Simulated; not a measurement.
**Property card for KTaO$_{3}$**

KTaO$_{3}$:
```yaml
crystal:
  lattice:
    - [3.99013, 0.00000, 0.00000]
    - [0.00000, 3.99013, 0.00000]
    - [0.00000, 0.00000, 3.99013]
  atoms:
    - { symbol: K, position: [0.00000, 0.00000, 0.00000] }
    - { symbol: Ta, position: [0.50000, 0.50000, 0.50000] }
    - { symbol: O, position: [0.00000, 0.50000, 0.50000] }
    - { symbol: O, position: [0.50000, 0.50000, 0.00000] }
    - { symbol: O, position: [0.50000, 0.00000, 0.50000] }
```

Space group Pm-3m (No. 221), cubic perovskite; conventional cell a = 3.9901 Å, b = 3.9901 Å, c = 3.9901 Å, α = 90.00°, β = 90.00°, γ = 90.00°.

Method: the unnamed program at the r²SCAN level (PAW). Structure relaxed to zero pressure with the same functional. Other levels are named where they apply.

**Cell and energy**

```
Property                                                      Result
-----------------------------------------------------  -------------
Volume per atom                                             12.71 Å³
Density                                                   7.01 g/cm³
Formation energy from the elements (no fitted shifts)  -2.90 eV/atom
```

**Electronic structure**

```
Item                                                                                                                           Value
-------------------------------------------------------------------------  ---------------------------------------------------------
Band gap                                                                                                          2.63 eV (indirect)
Valence-band maximum                                                                                                            at R
Conduction-band minimum                                                                                                         at Γ
Smallest direct gap on the standard path                                                                                     3.27 eV
Electron effective mass, band 1 of 3 at the edge                            6.6 along [100], 0.62 along [110], 0.47 along [111] (mₑ)
Electron effective mass, band 2 of 3 at the edge                           0.28 along [100], 0.49 along [110], 0.39 along [111] (mₑ)
Electron effective mass, band 3 of 3 at the edge                           0.28 along [100], 0.28 along [110], 0.39 along [111] (mₑ)
Electron effective mass with spin–orbit coupling, band 1 of 2 at the edge  0.78 along [100], 0.54 along [110], 0.44 along [111] (mₑ)
Electron effective mass with spin–orbit coupling, band 2 of 2 at the edge  0.28 along [100], 0.33 along [110], 0.38 along [111] (mₑ)
HSE06 gap on the r²SCAN cell                                                                                                 3.57 eV
Gap with spin–orbit coupling                                                                                                 2.48 eV
```

**Mechanics**

```
Item                                  Value
----------------------------------  -------
Bulk modulus (Birch–Murnaghan fit)  209 GPa
Pressure derivative B′                  4.4
```

**Charges**

```
Quantity                              Value
-------------  ----------------------------
Bader charges  K +0.84, Ta +3.04, O -1.29 e
```

Measured values beside these (the calculation is for a static lattice, so differences also hold thermal and zero-point effects unless the basis says static lattice):

| quantity | measured | r²SCAN | basis and source |
|---|---|---|---|
| gap (eV) | 3.64 | 2.63 (2.48 with spin–orbit coupling); HSE06 3.57 | indirect; temperature not stated; as given in Burak Himmetoglu, Anderson Janotti, Journal of Physics Condensed Matter (2016), arXiv:1601.06205 |
| B₀ (GPa) | 220 | 209 | temperature not stated; as given in S. Tinte, M. G. Stachiotti, C. O. Rodriguez et al., Physical review. B, Condensed matter (1998), arXiv:cond-mat/9809379 |

Symmetry was held in the r²SCAN relaxation. The run is not spin-polarised. The references are the lowest solids computed at this level, not always the standard phases (solids in place of the gases). Scalar-relativistic: spin–orbit coupling is off unless named, which matters more the heavier the elements.

Potentials: the later of the program's two PAW sets.
